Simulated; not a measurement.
# SiP+ (triplet): SPW92, PBE over a scan of the distance Si1–P2, 6-31G

How well do these functionals follow the top wave-function level for SiP+ (triplet) over a scan of the distance Si1–P2?

The runs use an electronic-structure code, Gaussian basis; 6-31G, all electrons in the functionals.

The runs, in order: SPW92, PBE, at 1.756 Å; 1.992 Å; 2.217 Å; 2.390 Å; 2.728 Å; 3.135 Å; 3.504 Å; 4.157 Å; 4.793 Å; 5.978 Å; 7.515 Å.

20 further runs of the same task are left out: 2 for a known fault of the program, 17 that didn't finish, 1 set aside as unsound or not needed.

### Step 1. The geometry

The geometry derives from a PBE0/def2-TZVP stationary point (not a proven minimum). One bond is set to the value named and the two fragments are kept rigid.

2 atoms, charge 1, spin multiplicity 3.

Atoms are counted from 1 here; the program's logs count them from 0.

Bond lengths: Si1–P2 2.217 Å.

No dispersion term is added.

The geometry shown and the zero of energy belong to the point 2.217 Å. The yardstick, FCI, and other wave-function levels (R restricted, U unrestricted, valence and pair active spaces) come from earlier runs.

### Step 2. SPW92, 1.756 Å

Input file in.yaml:

```yaml
crystal:
  periodic: [false, false, false]
  atoms:
    - {symbol: Si, position_ang: [0.000000, 0.000000, 0.000000]}
    - {symbol: P, position_ang: [0.000000, 0.000000, 1.756000]}
basis:
  gaussian: {orbitals: 6-31G}
total_charge: 1
magnetization: {spin_polarized: true, initial_magnetization: 2}
hamiltonian: {xc: {name: SPW92}}
```

Run with:

```bash
$ dft run in.yaml --threads 1 --pin off --events-out ev --progress --plain --max-ram 2393MiB
```

Standard output:

```text
Functional definition: SPW92
  name "SPW92"
  cite "Dirac, Proc. Camb. Phil. Soc. 26, 376 (1930) doi:10.1017/S0305004100016108"
  cite "Slater, Phys. Rev. 81, 385 (1951) doi:10.1103/PhysRev.81.385"
  cite "Perdew & Wang, Phys. Rev. B 45, 13244 (1992) doi:10.1103/PhysRevB.45.13244"
  exchange = slater_x
  correlation = pw_c
280 factors; integrals over basis functions are off by at most 8.9e-5 eV
mean field evaluation 1: about -17081.0499 eV, gradient 2.0e1 eV
mean field evaluation 2: about -17058.6654 eV, gradient 4.9e1 eV
mean field evaluation 4: about -17084.3254 eV, gradient 1.4e0 eV
mean field evaluation 8: about -17084.3452 eV, gradient 3.9e-1 eV
mean field evaluation 16: about -17084.3466 eV, gradient 1.6e-5 eV
mean field evaluation 32: about -17084.3466 eV, gradient 1.8e-4 eV
mean field -17084.34657413 eV, -627.8381564131 hartree, gradient 1.6e-5 eV, S^2 2.000697; 4 other end points of the search recorded, 0 dependent functions left out
reference -17084.34659870 eV, -627.8381573161 hartree; 15, 13 occupied and 11, 13 virtual orbitals, 280 factors
Total energy: -17084.34659870 eV, -627.8381573161 hartree
```

Wall time 0.87 s (1 thread of Arm Neoverse V2, shared host).

From the report: ⟨S²⟩ of the determinant 2.001 (pure triplet: 2.00).

### Step 3. SPW92, 1.992 Å

Edit in.yaml of step 2 so:

```diff
@@ -4,3 +4,3 @@
     - {symbol: Si, position_ang: [0.000000, 0.000000, 0.000000]}
-    - {symbol: P, position_ang: [0.000000, 0.000000, 1.756000]}
+    - {symbol: P, position_ang: [0.000000, 0.000000, 1.992000]}
 basis:
```

Launched as before.

Standard output:

```text
Functional definition: SPW92
  name "SPW92"
  cite "Dirac, Proc. Camb. Phil. Soc. 26, 376 (1930) doi:10.1017/S0305004100016108"
  cite "Slater, Phys. Rev. 81, 385 (1951) doi:10.1103/PhysRev.81.385"
  cite "Perdew & Wang, Phys. Rev. B 45, 13244 (1992) doi:10.1103/PhysRevB.45.13244"
  exchange = slater_x
  correlation = pw_c
280 factors; integrals over basis functions are off by at most 1.2e-4 eV
mean field evaluation 1: about -17082.4121 eV, gradient 2.2e1 eV
mean field evaluation 2: about -17048.1049 eV, gradient 5.5e1 eV
mean field evaluation 4: about -17086.4993 eV, gradient 1.3e0 eV
mean field evaluation 8: about -17086.5185 eV, gradient 3.8e-1 eV
mean field evaluation 16: about -17086.5210 eV, gradient 6.4e-5 eV
mean field evaluation 32: about -17086.5210 eV, gradient 7.4e-5 eV
mean field evaluation 64: about -17086.5210 eV, gradient 1.0e-4 eV
mean field -17086.52103774 eV, -627.9180664771 hartree, gradient 1.4e-5 eV, S^2 2.001199; 7 other end points of the search recorded, 0 dependent functions left out
reference -17086.52106242 eV, -627.9180673840 hartree; 15, 13 occupied and 11, 13 virtual orbitals, 280 factors
Total energy: -17086.52106242 eV, -627.9180673840 hartree
```

Wall time 0.99 s (1 thread of Arm Neoverse V2, shared host).

From the report: ⟨S²⟩ of the determinant 2.001 (pure triplet: 2.00).

### Step 4. SPW92, 2.217 Å

Edit in.yaml of step 3 so:

```diff
@@ -4,3 +4,3 @@
     - {symbol: Si, position_ang: [0.000000, 0.000000, 0.000000]}
-    - {symbol: P, position_ang: [0.000000, 0.000000, 1.992000]}
+    - {symbol: P, position_ang: [0.000000, 0.000000, 2.216600]}
 basis:
```

Same command.

Standard output:

```text
Functional definition: SPW92
  name "SPW92"
  cite "Dirac, Proc. Camb. Phil. Soc. 26, 376 (1930) doi:10.1017/S0305004100016108"
  cite "Slater, Phys. Rev. 81, 385 (1951) doi:10.1103/PhysRev.81.385"
  cite "Perdew & Wang, Phys. Rev. B 45, 13244 (1992) doi:10.1103/PhysRevB.45.13244"
  exchange = slater_x
  correlation = pw_c
280 factors; integrals over basis functions are off by at most 1.2e-4 eV
mean field evaluation 1: about -17081.5611 eV, gradient 2.3e1 eV
mean field evaluation 2: about -17034.9954 eV, gradient 5.8e1 eV
mean field evaluation 4: about -17086.6088 eV, gradient 4.3e0 eV
mean field evaluation 8: about -17086.9770 eV, gradient 1.6e-2 eV
mean field evaluation 16: about -17086.9747 eV, gradient 5.2e-5 eV
mean field evaluation 32: about -17086.8419 eV, gradient 1.2e-3 eV
mean field evaluation 64: about -17086.9747 eV, gradient 9.2e-8 eV
mean field -17086.97465072 eV, -627.9347364465 hartree, gradient 9.2e-8 eV, S^2 2.001587; 4 other end points of the search recorded, 0 dependent functions left out
reference -17086.97467447 eV, -627.9347373193 hartree; 15, 13 occupied and 11, 13 virtual orbitals, 280 factors
Total energy: -17086.97467447 eV, -627.9347373193 hartree
```

Run time: 0.87 s. Hardware: 1 thread of Arm Neoverse V2, shared host.

From the report: ⟨S²⟩ of the determinant 2.002 (pure triplet: 2.00).

### Step 5. SPW92, 2.390 Å

Edit in.yaml of step 4 so:

```diff
@@ -4,3 +4,3 @@
     - {symbol: Si, position_ang: [0.000000, 0.000000, 0.000000]}
-    - {symbol: P, position_ang: [0.000000, 0.000000, 2.216600]}
+    - {symbol: P, position_ang: [0.000000, 0.000000, 2.390000]}
 basis:
```

Same command.

Standard output:

```text
Functional definition: SPW92
  name "SPW92"
  cite "Dirac, Proc. Camb. Phil. Soc. 26, 376 (1930) doi:10.1017/S0305004100016108"
  cite "Slater, Phys. Rev. 81, 385 (1951) doi:10.1103/PhysRev.81.385"
  cite "Perdew & Wang, Phys. Rev. B 45, 13244 (1992) doi:10.1103/PhysRevB.45.13244"
  exchange = slater_x
  correlation = pw_c
280 factors; integrals over basis functions are off by at most 1.6e-4 eV
mean field evaluation 1: about -17084.3606 eV, gradient 1.6e1 eV
mean field evaluation 2: about -17044.7482 eV, gradient 5.4e1 eV
mean field evaluation 4: about -17087.0340 eV, gradient 2.6e0 eV
mean field evaluation 8: about -17087.1035 eV, gradient 2.1e-2 eV
mean field evaluation 16: about -17083.0106 eV, gradient 5.7e0 eV
mean field evaluation 32: about -17083.0104 eV, gradient 5.7e0 eV
mean field -17087.10351658 eV, -627.9394721795 hartree, gradient 2.6e-5 eV, S^2 2.002319; 4 other end points of the search recorded, 0 dependent functions left out
reference -17087.10354084 eV, -627.9394730710 hartree; 15, 13 occupied and 11, 13 virtual orbitals, 280 factors
Total energy: -17087.10354084 eV, -627.9394730710 hartree
```

Run time: 0.6 s. Hardware: 1 thread of Arm Neoverse V2, shared host.

From the report: ⟨S²⟩ of the determinant 2.002 (pure triplet: 2.00).

From 2.217 Å: -3.0 kcal/mol.

### Step 6. SPW92, 2.728 Å

Edit in.yaml of step 5 so:

```diff
@@ -4,3 +4,3 @@
     - {symbol: Si, position_ang: [0.000000, 0.000000, 0.000000]}
-    - {symbol: P, position_ang: [0.000000, 0.000000, 2.390000]}
+    - {symbol: P, position_ang: [0.000000, 0.000000, 2.728000]}
 basis:
```

Launched as before.

Standard output, cut to the lines that bear on the results:

```text
Functional definition: SPW92
  name "SPW92"
  cite "Dirac, Proc. Camb. Phil. Soc. 26, 376 (1930) doi:10.1017/S0305004100016108"
  cite "Slater, Phys. Rev. 81, 385 (1951) doi:10.1103/PhysRev.81.385"
  cite "Perdew & Wang, Phys. Rev. B 45, 13244 (1992) doi:10.1103/PhysRevB.45.13244"
[...]
280 factors; integrals over basis functions are off by at most 1.6e-4 eV
[...]
mean field -17086.69712062 eV, -627.9245374034 hartree, gradient 4.2e-5 eV, S^2 2.006912; 12 other end points of the search recorded, 0 dependent functions left out
reference -17086.69714573 eV, -627.9245383263 hartree; 15, 13 occupied and 11, 13 virtual orbitals, 280 factors
Total energy: -17086.69714573 eV, -627.9245383263 hartree
```

Run time: 1.4 s. Hardware: 1 thread of Arm Neoverse V2, shared host.

From the report: ⟨S²⟩ of the determinant 2.007 (pure triplet: 2.00).

From 2.217 Å: +6.4 kcal/mol.

### Step 7. SPW92, 3.135 Å

Edit in.yaml of step 6 so:

```diff
@@ -4,3 +4,3 @@
     - {symbol: Si, position_ang: [0.000000, 0.000000, 0.000000]}
-    - {symbol: P, position_ang: [0.000000, 0.000000, 2.728000]}
+    - {symbol: P, position_ang: [0.000000, 0.000000, 3.135000]}
 basis:
```

Launched as before.

Standard output, cut to the lines that bear on the results:

```text
Functional definition: SPW92
  name "SPW92"
  cite "Dirac, Proc. Camb. Phil. Soc. 26, 376 (1930) doi:10.1017/S0305004100016108"
  cite "Slater, Phys. Rev. 81, 385 (1951) doi:10.1103/PhysRev.81.385"
  cite "Perdew & Wang, Phys. Rev. B 45, 13244 (1992) doi:10.1103/PhysRevB.45.13244"
[...]
280 factors; integrals over basis functions are off by at most 1.2e-4 eV
[...]
mean field -17085.89559422 eV, -627.8950818516 hartree, gradient 1.7e-6 eV, S^2 2.036607; 15 other end points of the search recorded, 0 dependent functions left out
reference -17085.89561973 eV, -627.8950827889 hartree; 15, 13 occupied and 11, 13 virtual orbitals, 280 factors
Total energy: -17085.89561973 eV, -627.8950827889 hartree
```

It took 1.8 s on 1 thread of Arm Neoverse V2, shared host.

From the report: ⟨S²⟩ of the determinant 2.037 (pure triplet: 2.00).

From 2.217 Å: +24.9 kcal/mol.

### Step 8. SPW92, 3.504 Å

Edit in.yaml of step 7 so:

```diff
@@ -4,3 +4,3 @@
     - {symbol: Si, position_ang: [0.000000, 0.000000, 0.000000]}
-    - {symbol: P, position_ang: [0.000000, 0.000000, 3.135000]}
+    - {symbol: P, position_ang: [0.000000, 0.000000, 3.504000]}
 basis:
```

The command is unchanged.

Standard output, cut to the lines that bear on the results:

```text
Functional definition: SPW92
  name "SPW92"
  cite "Dirac, Proc. Camb. Phil. Soc. 26, 376 (1930) doi:10.1017/S0305004100016108"
  cite "Slater, Phys. Rev. 81, 385 (1951) doi:10.1103/PhysRev.81.385"
  cite "Perdew & Wang, Phys. Rev. B 45, 13244 (1992) doi:10.1103/PhysRevB.45.13244"
[...]
280 factors; integrals over basis functions are off by at most 1.6e-4 eV
[...]
mean field -17085.25796752 eV, -627.8716495027 hartree, gradient 7.6e-6 eV, S^2 2.200123; 16 other end points of the search recorded, 0 dependent functions left out
reference -17085.25799348 eV, -627.8716504565 hartree; 15, 13 occupied and 11, 13 virtual orbitals, 280 factors
Total energy: -17085.25799348 eV, -627.8716504565 hartree
```

Run time: 1.9 s. Hardware: 1 thread of Arm Neoverse V2, shared host.

From the report: ⟨S²⟩ of the determinant 2.200 (pure triplet: 2.00).

From 2.217 Å: +39.6 kcal/mol.

### Step 9. SPW92, 4.157 Å

Edit in.yaml of step 8 so:

```diff
@@ -4,3 +4,3 @@
     - {symbol: Si, position_ang: [0.000000, 0.000000, 0.000000]}
-    - {symbol: P, position_ang: [0.000000, 0.000000, 3.504000]}
+    - {symbol: P, position_ang: [0.000000, 0.000000, 4.157000]}
 basis:
```

The command is unchanged.

Standard output, cut to the lines that bear on the results:

```text
Functional definition: SPW92
  name "SPW92"
  cite "Dirac, Proc. Camb. Phil. Soc. 26, 376 (1930) doi:10.1017/S0305004100016108"
  cite "Slater, Phys. Rev. 81, 385 (1951) doi:10.1103/PhysRev.81.385"
  cite "Perdew & Wang, Phys. Rev. B 45, 13244 (1992) doi:10.1103/PhysRevB.45.13244"
[...]
280 factors; integrals over basis functions are off by at most 1.8e-4 eV
[...]
mean field -17084.69793850 eV, -627.8510688156 hartree, gradient 2.1e-6 eV, S^2 2.863728; 21 other end points of the search recorded, 0 dependent functions left out
reference -17084.69796659 eV, -627.8510698481 hartree; 15, 13 occupied and 11, 13 virtual orbitals, 280 factors
Total energy: -17084.69796659 eV, -627.8510698481 hartree
```

Run time: 3.9 s. Hardware: 1 thread of Arm Neoverse V2, shared host.

From the report: ⟨S²⟩ of the determinant 2.864 (pure triplet: 2.00). The determinant is far from a pure spin state, so its energy mixes those of several spin states (harmless only where they are near-degenerate, as at dissociation).

From 2.217 Å: +52.5 kcal/mol.

### Step 10. SPW92, 4.793 Å

Edit in.yaml of step 9 so:

```diff
@@ -4,3 +4,3 @@
     - {symbol: Si, position_ang: [0.000000, 0.000000, 0.000000]}
-    - {symbol: P, position_ang: [0.000000, 0.000000, 4.157000]}
+    - {symbol: P, position_ang: [0.000000, 0.000000, 4.793000]}
 basis:
```

Same command.

Standard output, cut to the lines that bear on the results:

```text
Functional definition: SPW92
  name "SPW92"
  cite "Dirac, Proc. Camb. Phil. Soc. 26, 376 (1930) doi:10.1017/S0305004100016108"
  cite "Slater, Phys. Rev. 81, 385 (1951) doi:10.1103/PhysRev.81.385"
  cite "Perdew & Wang, Phys. Rev. B 45, 13244 (1992) doi:10.1103/PhysRevB.45.13244"
[...]
280 factors; integrals over basis functions are off by at most 2.9e-4 eV
[...]
mean field -17084.54997554 eV, -627.8456312770 hartree, gradient 6.1e-6 eV, S^2 2.998549; 18 other end points of the search recorded, 0 dependent functions left out
reference -17084.55000450 eV, -627.8456323415 hartree; 15, 13 occupied and 11, 13 virtual orbitals, 280 factors
Total energy: -17084.55000450 eV, -627.8456323415 hartree
```

Wall time 6 s (1 thread of Arm Neoverse V2, shared host).

From the report: ⟨S²⟩ of the determinant 2.999 (pure triplet: 2.00). The determinant is far from a pure spin state, so its energy mixes those of several spin states (harmless only where they are near-degenerate, as at dissociation).

From 2.217 Å: +55.9 kcal/mol.

### Step 11. SPW92, 5.978 Å

Edit in.yaml of step 10 so:

```diff
@@ -4,3 +4,3 @@
     - {symbol: Si, position_ang: [0.000000, 0.000000, 0.000000]}
-    - {symbol: P, position_ang: [0.000000, 0.000000, 4.793000]}
+    - {symbol: P, position_ang: [0.000000, 0.000000, 5.978000]}
 basis:
```

The command is unchanged.

Standard output, cut to the lines that bear on the results:

```text
Functional definition: SPW92
  name "SPW92"
  cite "Dirac, Proc. Camb. Phil. Soc. 26, 376 (1930) doi:10.1017/S0305004100016108"
  cite "Slater, Phys. Rev. 81, 385 (1951) doi:10.1103/PhysRev.81.385"
  cite "Perdew & Wang, Phys. Rev. B 45, 13244 (1992) doi:10.1103/PhysRevB.45.13244"
[...]
280 factors; integrals over basis functions are off by at most 2.8e-4 eV
[...]
mean field -17084.52136446 eV, -627.8445798395 hartree, gradient 2.9e-6 eV, S^2 2.996463; 7 other end points of the search recorded, 0 dependent functions left out
reference -17084.52139559 eV, -627.8445809834 hartree; 15, 13 occupied and 11, 13 virtual orbitals, 280 factors
Total energy: -17084.52139559 eV, -627.8445809834 hartree
```

It took 7 s on 1 thread of Arm Neoverse V2, shared host.

From the report: ⟨S²⟩ of the determinant 2.996 (pure triplet: 2.00). The determinant is far from a pure spin state, so its energy mixes those of several spin states (harmless only where they are near-degenerate, as at dissociation).

From 2.217 Å: +56.6 kcal/mol.

### Step 12. SPW92, 7.515 Å

Edit in.yaml of step 11 so:

```diff
@@ -4,3 +4,3 @@
     - {symbol: Si, position_ang: [0.000000, 0.000000, 0.000000]}
-    - {symbol: P, position_ang: [0.000000, 0.000000, 5.978000]}
+    - {symbol: P, position_ang: [0.000000, 0.000000, 7.515000]}
 basis:
```

Same command.

Standard output, cut to the lines that bear on the results:

```text
Functional definition: SPW92
  name "SPW92"
  cite "Dirac, Proc. Camb. Phil. Soc. 26, 376 (1930) doi:10.1017/S0305004100016108"
  cite "Slater, Phys. Rev. 81, 385 (1951) doi:10.1103/PhysRev.81.385"
  cite "Perdew & Wang, Phys. Rev. B 45, 13244 (1992) doi:10.1103/PhysRevB.45.13244"
[...]
280 factors; integrals over basis functions are off by at most 1.8e-4 eV
[...]
mean field -17084.59937516 eV, -627.8474466797 hartree, gradient 6.7e-7 eV, S^2 3.000329; 12 other end points of the search recorded, 0 dependent functions left out
reference -17084.59940889 eV, -627.8474479193 hartree; 15, 13 occupied and 11, 13 virtual orbitals, 280 factors
Total energy: -17084.59940889 eV, -627.8474479193 hartree
```

Wall time 11 s (1 thread of Arm Neoverse V2, shared host).

From the report: ⟨S²⟩ of the determinant 3.000 (pure triplet: 2.00). The determinant is far from a pure spin state, so its energy mixes those of several spin states (harmless only where they are near-degenerate, as at dissociation).

From 2.217 Å: +54.8 kcal/mol.

### Step 13. PBE, 1.756 Å

Input file in.yaml:

```yaml
crystal:
  periodic: [false, false, false]
  atoms:
    - {symbol: Si, position_ang: [0.000000, 0.000000, 0.000000]}
    - {symbol: P, position_ang: [0.000000, 0.000000, 1.756000]}
basis:
  gaussian: {orbitals: 6-31G}
total_charge: 1
magnetization: {spin_polarized: true, initial_magnetization: 2}
hamiltonian: {xc: {name: PBE}}
output: {orbitals: {seedname: orbitals}}
```

The command is unchanged.

Standard output:

```text
Functional definition: PBE
  name "PBE"
  cite "Perdew, Burke & Ernzerhof, Phys. Rev. Lett. 77, 3865 (1996) doi:10.1103/PhysRevLett.77.3865"
  parent pbe
  parameter kappa = 0.804
  parameter beta = 0.06672455060314922
  exchange = pbe_x(kappa = kappa, mu = beta*pi^2/3)
  correlation = pbe_c(beta = beta)
280 factors; integrals over basis functions are off by at most 8.9e-5 eV
mean field evaluation 1: about -17138.8765 eV, gradient 1.9e1 eV
mean field evaluation 2: about -17117.2310 eV, gradient 4.8e1 eV
mean field evaluation 4: about -17142.0271 eV, gradient 8.0e-1 eV
mean field evaluation 8: about -17142.0307 eV, gradient 5.2e-3 eV
mean field evaluation 16: about -17140.1848 eV, gradient 5.1e0 eV
mean field evaluation 32: about -17140.6445 eV, gradient 1.0e0 eV
mean field -17142.03070337 eV, -629.9580090632 hartree, gradient 1.3e-5 eV, S^2 2.001068; 4 other end points of the search recorded, 0 dependent functions left out
reference -17142.03073096 eV, -629.9580100770 hartree; 15, 13 occupied and 11, 13 virtual orbitals, 280 factors
Total energy: -17142.03073096 eV, -629.9580100770 hartree
```

Run time: 1.3 s. Hardware: 1 thread of Arm Neoverse V2, shared host.

From the report: ⟨S²⟩ of the determinant 2.001 (pure triplet: 2.00).

### Step 14. PBE, 1.992 Å

Edit in.yaml of step 13 so:

```diff
@@ -4,3 +4,3 @@
     - {symbol: Si, position_ang: [0.000000, 0.000000, 0.000000]}
-    - {symbol: P, position_ang: [0.000000, 0.000000, 1.756000]}
+    - {symbol: P, position_ang: [0.000000, 0.000000, 1.992000]}
 basis:
```

Launched as before.

Standard output:

```text
Functional definition: PBE
  name "PBE"
  cite "Perdew, Burke & Ernzerhof, Phys. Rev. Lett. 77, 3865 (1996) doi:10.1103/PhysRevLett.77.3865"
  parent pbe
  parameter kappa = 0.804
  parameter beta = 0.06672455060314922
  exchange = pbe_x(kappa = kappa, mu = beta*pi^2/3)
  correlation = pbe_c(beta = beta)
280 factors; integrals over basis functions are off by at most 1.2e-4 eV
mean field evaluation 1: about -17140.3290 eV, gradient 2.1e1 eV
mean field evaluation 2: about -17106.8563 eV, gradient 5.4e1 eV
mean field evaluation 4: about -17144.2818 eV, gradient 1.7e0 eV
mean field evaluation 8: about -17144.3033 eV, gradient 4.0e-2 eV
mean field evaluation 16: about -17144.2877 eV, gradient 7.3e-1 eV
mean field evaluation 32: about -17143.8480 eV, gradient 4.9e-1 eV
mean field -17144.30333108 eV, -630.0415265909 hartree, gradient 3.5e-6 eV, S^2 2.001888; 6 other end points of the search recorded, 0 dependent functions left out
reference -17144.30335881 eV, -630.0415276102 hartree; 15, 13 occupied and 11, 13 virtual orbitals, 280 factors
Total energy: -17144.30335881 eV, -630.0415276102 hartree
```

Wall time 1.3 s (1 thread of Arm Neoverse V2, shared host).

From the report: ⟨S²⟩ of the determinant 2.002 (pure triplet: 2.00).

### Step 15. PBE, 2.217 Å

Edit in.yaml of step 14 so:

```diff
@@ -4,3 +4,3 @@
     - {symbol: Si, position_ang: [0.000000, 0.000000, 0.000000]}
-    - {symbol: P, position_ang: [0.000000, 0.000000, 1.992000]}
+    - {symbol: P, position_ang: [0.000000, 0.000000, 2.216600]}
 basis:
```

Same command.

Standard output:

```text
Functional definition: PBE
  name "PBE"
  cite "Perdew, Burke & Ernzerhof, Phys. Rev. Lett. 77, 3865 (1996) doi:10.1103/PhysRevLett.77.3865"
  parent pbe
  parameter kappa = 0.804
  parameter beta = 0.06672455060314922
  exchange = pbe_x(kappa = kappa, mu = beta*pi^2/3)
  correlation = pbe_c(beta = beta)
280 factors; integrals over basis functions are off by at most 1.2e-4 eV
mean field evaluation 1: about -17139.5477 eV, gradient 2.3e1 eV
mean field evaluation 2: about -17093.9309 eV, gradient 5.8e1 eV
mean field evaluation 4: about -17144.8441 eV, gradient 8.9e-1 eV
mean field evaluation 8: about -17144.8520 eV, gradient 3.2e-2 eV
mean field evaluation 16: about -17144.8520 eV, gradient 2.6e-5 eV
mean field evaluation 32: about -17144.5450 eV, gradient 3.2e0 eV
mean field evaluation 64: about -17144.8165 eV, gradient 2.2e-1 eV
mean field -17144.85198072 eV, -630.0616890935 hartree, gradient 5.8e-7 eV, S^2 2.002185; 5 other end points of the search recorded, 0 dependent functions left out
reference -17144.85200787 eV, -630.0616900912 hartree; 15, 13 occupied and 11, 13 virtual orbitals, 280 factors
Total energy: -17144.85200787 eV, -630.0616900912 hartree
```

Run time: 1.7 s. Hardware: 1 thread of Arm Neoverse V2, shared host.

From the report: ⟨S²⟩ of the determinant 2.002 (pure triplet: 2.00).

(Continued in part 2 of 2.)
